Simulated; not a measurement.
In HSE06 (plane waves, PAW), CuCl in the zinc blende structure (F-43m) relaxes to a = 5.448 Å. Cu has 4 nearest neighbours from 2.36 Å (tetrahedral); Cl has 4 nearest neighbours from 2.36 Å (tetrahedral).

The Kohn–Sham gap is 2.35 eV (direct). The valence maximum lies at Γ and the conduction minimum at Γ.

The bulk modulus is 45.9 GPa. Bader charges are Cu +0.63, Cl -0.63 e.

Measured, for comparison: gap (eV) 3.39 [0 K or low temperature; 2 K; as given in arXiv:1206.3780] against 2.35; a (Å) 5.409 [0 K or low temperature; extrapolated to low temperature; as given in arXiv:1206.3780] against 5.448; B₀ (GPa) 38.1 [temperature not stated; as given in Abhijith M. Gopakumar, M. K. Gupta, R. Mittal et al., Physical Chemistry Chemical Physics (2017), arXiv:1612.07068] against 45.9. The calculation is for a static lattice.

The HSE06 relaxation kept the symmetry of its start. No spin polarisation was allowed. The hybrid was solved on a coarse mesh, the path and, where they were found, the r²SCAN edge points; its band edges are the extreme levels among these.

Potentials: the later of the program's two PAW sets.
